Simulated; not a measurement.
# BH4 (doublet): correlated methods under varied settings at scale of all distances = 1.759, part 2 of 2

Gaussian basis; the settings change from run to run. Earlier steps stand in the parts before.

### Step 9. BCCD on UHF/def2-SVP

The input, in.yaml:

```yaml
crystal:
  periodic: [false, false, false]
  atoms:
    - {symbol: B, position_ang: [0.000000, 0.000000, 0.000000]}
    - {symbol: H, position_ang: [0.729431, 1.429179, 1.425938]}
    - {symbol: H, position_ang: [-0.746391, -1.420734, 1.425601]}
    - {symbol: H, position_ang: [-0.726136, 1.422409, -1.434364]}
    - {symbol: H, position_ang: [0.743097, -1.430854, -1.417175]}
basis:
  gaussian: {orbitals: def2-SVP}
magnetization: {spin_polarized: true, initial_magnetization: 1}
correlation: {method: bccd, electrons: all}
```

Launch:

```
dft run in.yaml --threads 1 --pin off --events-out ev --progress --plain --max-ram 2393MiB
```

Standard output:

```text
Functional definition: HF
  name "HF"
  cite "Fock, Z. Phys. 61, 126 (1930) doi:10.1007/BF01340294"
  parent pbe
  exchange = exact_x
  correlation = 0
348 factors; integrals over basis functions are off by at most 1.1e-3 eV
mean field evaluation 1: about -718.1828 eV, gradient 7.2e0 eV
mean field evaluation 2: about -718.1832 eV, gradient 7.2e0 eV
mean field evaluation 4: about -719.4363 eV, gradient 2.9e0 eV
mean field evaluation 8: about -720.9866 eV, gradient 3.0e0 eV
mean field evaluation 16: about -721.0632 eV, gradient 5.3e0 eV
mean field evaluation 32: about -721.9292 eV, gradient 6.1e-3 eV
mean field evaluation 64: about -721.2145 eV, gradient 9.9e-1 eV
mean field evaluation 96: about -721.2828 eV, gradient 3.5e0 eV
mean field evaluation 128: about -721.7734 eV, gradient 3.8e0 eV
mean field evaluation 160: about -716.6897 eV, gradient 7.0e0 eV
mean field evaluation 192: about -721.9292 eV, gradient 1.3e-3 eV
mean field evaluation 224: about -721.4573 eV, gradient 1.2e-3 eV
mean field evaluation 256: about -721.4752 eV, gradient 4.1e-2 eV
mean field evaluation 288: about -721.2269 eV, gradient 1.6e0 eV
mean field evaluation 320: about -720.3783 eV, gradient 1.9e0 eV
mean field evaluation 352: about -719.6724 eV, gradient 3.8e0 eV
mean field evaluation 384: about -720.8816 eV, gradient 1.5e0 eV
mean field evaluation 416: about -721.8026 eV, gradient 6.3e-2 eV
mean field evaluation 448: about -716.4650 eV, gradient 1.1e-3 eV
mean field evaluation 480: about -717.1389 eV, gradient 5.4e0 eV
mean field evaluation 512: about -717.6635 eV, gradient 2.6e0 eV
mean field evaluation 544: about -721.2304 eV, gradient 5.6e-1 eV
mean field evaluation 576: about -721.9292 eV, gradient 7.9e-3 eV
mean field evaluation 608: about -720.4123 eV, gradient 1.5e-2 eV
mean field evaluation 640: about -721.9292 eV, gradient 3.1e-4 eV
mean field evaluation 672: about -721.7760 eV, gradient 5.2e-1 eV
mean field evaluation 704: about -721.9292 eV, gradient 1.3e-2 eV
mean field evaluation 736: about -721.9292 eV, gradient 1.2e-3 eV
mean field evaluation 768: about -719.4321 eV, gradient 6.4e-2 eV
mean field -721.92921247 eV, -26.5304092169 hartree, gradient 1.9e-6 eV, S^2 2.270985; 23 other end points of the search recorded, 0 dependent functions left out
determinant -721.92921247 eV, -26.5304092169 hartree, with singles and doubles -724.72272223 eV, -26.6330688073 hartree
determinant -721.80277499 eV, -26.5257627253 hartree, with singles and doubles -724.46056690 eV, -26.6234347767 hartree
determinant -721.47542883 eV, -26.5137329759 hartree, with singles and doubles -724.22860684 eV, -26.6149104015 hartree
determinant -721.45733853 eV, -26.5130681696 hartree, with singles and doubles -724.72322855 eV, -26.6330874143 hartree
determinant -721.24812246 eV, -26.5053796210 hartree, with singles and doubles -724.97017360 eV, -26.6421624775 hartree
determinant -721.24222531 eV, -26.5051629046 hartree, with singles and doubles -724.41799846 eV, -26.6218704153 hartree
determinant -720.74801017 eV, -26.4870008331 hartree, with singles and doubles -724.20454281 eV, -26.6140260648 hartree
determinant -720.41248739 eV, -26.4746705983 hartree, with singles and doubles -722.56404546 eV, -26.5537388992 hartree
determinant -720.23914555 eV, -26.4683004033 hartree, with singles and doubles -724.36724338 eV, -26.6200052005 hartree
determinant -719.44028077 eV, -26.4389426641 hartree, with singles and doubles -721.20643422 eV, -26.5038476065 hartree
determinant -721.92921247 eV, -26.5304092169 hartree, with singles and doubles -724.74338310 eV, -26.6338280802 hartree
determinant -721.80277499 eV, -26.5257627253 hartree, with singles and doubles -724.47825516 eV, -26.6240848082 hartree
determinant -721.47542883 eV, -26.5137329759 hartree, with singles and doubles -724.27345271 eV, -26.6165584569 hartree
determinant -721.45733853 eV, -26.5130681696 hartree, with singles and doubles -724.75094849 eV, -26.6341061033 hartree
determinant -721.24812246 eV, -26.5053796210 hartree, with singles and doubles -725.00326465 eV, -26.6433785509 hartree
determinant -721.92921247 eV, -26.5304092169 hartree, with singles and doubles -724.88314650 eV, -26.6389642903 hartree
determinant -721.80277499 eV, -26.5257627253 hartree, with singles and doubles -724.53749546 eV, -26.6262618492 hartree
determinant -721.47542883 eV, -26.5137329759 hartree, with singles and doubles -724.40300284 eV, -26.6213193365 hartree
determinant -721.45733853 eV, -26.5130681696 hartree, with singles and doubles -724.83998607 eV, -26.6373781740 hartree
determinant -721.24812246 eV, -26.5053796210 hartree, with singles and doubles -725.01454294 eV, -26.6437930207 hartree
determinant -721.24222531 eV, -26.5051629046 hartree, with singles and doubles -724.46871890 eV, -26.6237343571 hartree
determinant -720.74801017 eV, -26.4870008331 hartree, with singles and doubles -724.35548226 eV, -26.6195729873 hartree
determinant -720.41248739 eV, -26.4746705983 hartree, with singles and doubles -722.65898852 eV, -26.5572279921 hartree
determinant -720.23914555 eV, -26.4683004033 hartree, with singles and doubles -724.42784622 eV, -26.6222323137 hartree
determinant -719.44028077 eV, -26.4389426641 hartree, with singles and doubles -721.24508512 eV, -26.5052680007 hartree
reference -721.24812246 eV, -26.5053796210 hartree; 5, 4 occupied and 29, 30 virtual orbitals, 348 factors
second order -1.29663866 eV of doubles, -0.00000000 eV of singles
cycle   1  -4.34856007 eV  change   -5.8e-1 eV  update   1.5e-1
cycle   2  -4.00653435 eV  change    3.4e-1 eV  update   6.6e-2
cycle   3  -3.71995395 eV  change    2.9e-1 eV  update   3.6e-2
cycle   4  -3.61985878 eV  change    1.0e-1 eV  update   1.6e-2
cycle   5  -3.61594028 eV  change    3.9e-3 eV  update   8.8e-3
cycle   6  -3.62693070 eV  change   -1.1e-2 eV  update   5.4e-3
cycle   7  -3.62910506 eV  change   -2.2e-3 eV  update   3.2e-3
cycle   8  -3.63607975 eV  change   -7.0e-3 eV  update   2.0e-3
cycle   9  -3.63729838 eV  change   -1.2e-3 eV  update   1.1e-3
cycle  10  -3.63802270 eV  change   -7.2e-4 eV  update   7.5e-4
cycle  11  -3.63728686 eV  change    7.4e-4 eV  update   4.1e-4
cycle  12  -3.63732642 eV  change   -4.0e-5 eV  update   2.0e-4
cycle  13  -3.63765326 eV  change   -3.3e-4 eV  update   1.2e-4
cycle  14  -3.63778786 eV  change   -1.3e-4 eV  update   6.3e-5
cycle  15  -3.63777889 eV  change    9.0e-6 eV  update   3.5e-5
cycle  16  -3.63776032 eV  change    1.9e-5 eV  update   1.7e-5
cycle  17  -3.63774366 eV  change    1.7e-5 eV  update   9.5e-6
cycle  18  -3.63774334 eV  change    3.2e-7 eV  update   5.3e-6
cycle  19  -3.63774251 eV  change    8.3e-7 eV  update   3.1e-6
cycle  20  -3.63774675 eV  change   -4.2e-6 eV  update   1.4e-6
WARN: the results are in doubt because among natural orbitals full CI differs from the method by -0.320 eV
Total energy: -724.88586922 eV, -26.6390643485 hartree
In doubt: among natural orbitals full CI differs from the method by -0.320 eV
```

It took 39 s on 1 thread of Intel Xeon at 2.50GHz, shared host.

From the report: ⟨S²⟩ of the determinant 2.326 (pure doublet: 0.75); correlation -3.6377 eV; largest double amplitude 0.20. The determinant is far from a pure spin state, so its energy mixes those of several spin states (harmless only where they are near-degenerate, as at dissociation). Mind the lines of doubt at the end of the log.

### Step 10. BCCD(T) on ROHF/def2-TZVP

in.yaml, as its differences from that of step 9:

```diff
@@ -9,4 +9,4 @@
 basis:
-  gaussian: {orbitals: def2-SVP}
-magnetization: {spin_polarized: true, initial_magnetization: 1}
-correlation: {method: bccd, electrons: all}
+  gaussian: {orbitals: def2-TZVP}
+magnetization: {spin_polarized: false, initial_magnetization: 1}
+correlation: {method: bccd_t, electrons: valence}
```

The command is unchanged.

Standard output:

```text
Functional definition: HF
  name "HF"
  cite "Fock, Z. Phys. 61, 126 (1930) doi:10.1007/BF01340294"
  parent pbe
  exchange = exact_x
  correlation = 0
394 factors; integrals over basis functions are off by at most 7.5e-4 eV
mean field evaluation 1: about -718.9805 eV, gradient 8.8e0 eV
mean field evaluation 2: about -718.9806 eV, gradient 8.8e0 eV
mean field evaluation 4: about -719.7454 eV, gradient 1.7e0 eV
mean field evaluation 8: about -719.7892 eV, gradient 5.6e-4 eV
mean field evaluation 16: about -719.7892 eV, gradient 4.1e-5 eV
mean field evaluation 32: about -720.4366 eV, gradient 6.1e-1 eV
mean field evaluation 64: about -718.9242 eV, gradient 6.0e-1 eV
mean field evaluation 96: about -715.4612 eV, gradient 5.2e0 eV
mean field evaluation 128: about -718.9163 eV, gradient 8.7e-1 eV
mean field evaluation 160: about -714.3489 eV, gradient 2.4e0 eV
mean field evaluation 192: about -718.9274 eV, gradient 1.5e-3 eV
mean field evaluation 224: about -718.9274 eV, gradient 5.1e-3 eV
mean field evaluation 256: about -719.7882 eV, gradient 2.4e-1 eV
mean field evaluation 288: about -719.8621 eV, gradient 2.9e-1 eV
mean field -720.44328085 eV, -26.4758022374 hartree, gradient 1.0e-6 eV, S^2 0.750000; 10 other end points of the search recorded, 0 dependent functions left out
mean field evaluation 320: about -720.2349 eV, gradient 2.9e0 eV
mean field evaluation 352: about -722.8221 eV, gradient 1.9e-5 eV
mean field evaluation 384: about -716.4337 eV, gradient 1.1e1 eV
mean field evaluation 416: about -722.7095 eV, gradient 2.2e-6 eV
mean field evaluation 448: about -720.4433 eV, gradient 2.0e-3 eV
determinant -720.44328085 eV, -26.4758022374 hartree, with singles and doubles -726.04532387 eV, -26.6816735209 hartree
determinant -719.86357959 eV, -26.4544986088 hartree, with singles and doubles -726.15087321 eV, -26.6855523877 hartree
determinant -719.78922393 eV, -26.4517660887 hartree, with singles and doubles -726.02402786 eV, -26.6808909070 hartree
determinant -718.92736193 eV, -26.4200932443 hartree, with singles and doubles -725.42534650 eV, -26.6588897729 hartree
determinant -717.01994510 eV, -26.3499969688 hartree, with singles and doubles -723.92004480 eV, -26.6035709558 hartree
determinant -720.44328085 eV, -26.4758022374 hartree, with singles and doubles -725.93987673 eV, -26.6777984099 hartree
determinant -719.86357959 eV, -26.4544986088 hartree, with singles and doubles -726.01985388 eV, -26.6807375162 hartree
determinant -720.44328085 eV, -26.4758022374 hartree, with singles and doubles -726.01287203 eV, -26.6804809379 hartree
determinant -719.86357959 eV, -26.4544986088 hartree, with singles and doubles -726.02752195 eV, -26.6810193126 hartree
determinant -719.78922393 eV, -26.4517660887 hartree, with singles and doubles -726.02367997 eV, -26.6808781223 hartree
determinant -718.92736193 eV, -26.4200932443 hartree, with singles and doubles -725.56112309 eV, -26.6638794705 hartree
mean field evaluation 480: about -719.7892 eV, gradient 4.5e-4 eV
unrestricted determinant -722.82206507 eV, -26.5632209450 hartree, S^2 2.2678
1 core orbitals not correlated: weight in the atoms' cores, before any rotation towards them, 1.000 or more for the frozen orbitals, at most 0.000 for the correlated occupied ones
reference -719.78922393 eV, -26.4517660887 hartree; 4, 3 occupied and 50, 51 virtual orbitals, 394 factors
second order -4.39132973 eV of doubles, -0.16426139 eV of singles
cycle   1  -6.23778687 eV  change   -3.3e-3 eV  update   2.7e-2
cycle   2  -6.24094969 eV  change   -3.2e-3 eV  update   9.7e-3
cycle   3  -6.24593478 eV  change   -5.0e-3 eV  update   6.8e-3
cycle   4  -6.24308710 eV  change    2.8e-3 eV  update   4.5e-3
cycle   5  -6.24681438 eV  change   -3.7e-3 eV  update   2.4e-3
cycle   6  -6.24579693 eV  change    1.0e-3 eV  update   1.0e-3
cycle   7  -6.24539819 eV  change    4.0e-4 eV  update   7.0e-4
cycle   8  -6.24480396 eV  change    5.9e-4 eV  update   4.8e-4
cycle   9  -6.24439820 eV  change    4.1e-4 eV  update   2.3e-4
cycle  10  -6.24443447 eV  change   -3.6e-5 eV  update   1.0e-4
cycle  11  -6.24449120 eV  change   -5.7e-5 eV  update   4.9e-5
cycle  12  -6.24449224 eV  change   -1.0e-6 eV  update   2.3e-5
cycle  13  -6.24449709 eV  change   -4.9e-6 eV  update   9.7e-6
cycle  14  -6.24448832 eV  change    8.8e-6 eV  update   4.4e-6
cycle  15  -6.24448749 eV  change    8.3e-7 eV  update   2.0e-6
perturbative correction -0.51005936 eV, -0.0187443356 hartree
WARN: the results are in doubt because among natural orbitals full CI differs from the method by -0.139 eV
Total energy: -726.54377077 eV, -26.6999911068 hartree
In doubt: among natural orbitals full CI differs from the method by -0.139 eV
```

It took 36 s on 1 thread of Intel Xeon at 2.50GHz, shared host.

From the report: correlation -6.7545 eV; largest double amplitude 0.19. Mind the lines of doubt at the end of the log.

### Step 11. All runs side by side

 † marks a result that the program doubts.

| level | correlated | functions | energy (eV) | time |
| --- | --- | --- | --- | --- |
| MP2 on UHF/def2-mTZVP † | outside noble gas | 31 | -723.9041 | 2.3 s |
| NEVPT2(9,6)/6-31G † | all | 17 | -722.7507 | 2.1 s |
| NEVPT4(SD)(9,5)/6-31G (beside a point charge) | all | 17 | -723.7158 | 2.7 s |
| CCSDT(Q)/B on ROHF/STO-3G † | outside noble gas | 9 | -711.6423 | 10 s |
| HF/def2-SVPD † |  | 52 | -721.9718 | 4.1 s |
| CISD/aug-cc-pVDZ | outside noble gas | 59 | -725.2000 | 12 s |
| CASSCF(1,6)/6-31G* (lowest root of an average) |  | 23 | -719.0184 | 3.8 s |
| BCCD on UHF/def2-SVP † | all | 34 | -724.8859 | 39 s |
| BCCD(T) on ROHF/def2-TZVP † | valence | 55 | -726.5438 | 36 s |

### Step 12. Summary of results

This closing draws on all 2 parts.

| quantity | value |
| --- | --- |
| runs | 9 |
| quickest | NEVPT2(9,6)/6-31G †, 2.1 s |
| slowest | BCCD on UHF/def2-SVP †, 39 s |

Total energies in different bases, with other cores or another treatment of relativity can't be set against each other. BCCD on UHF/def2-SVP † took 18 times as long as NEVPT2(9,6)/6-31G †; the jobs differ in more than the method.
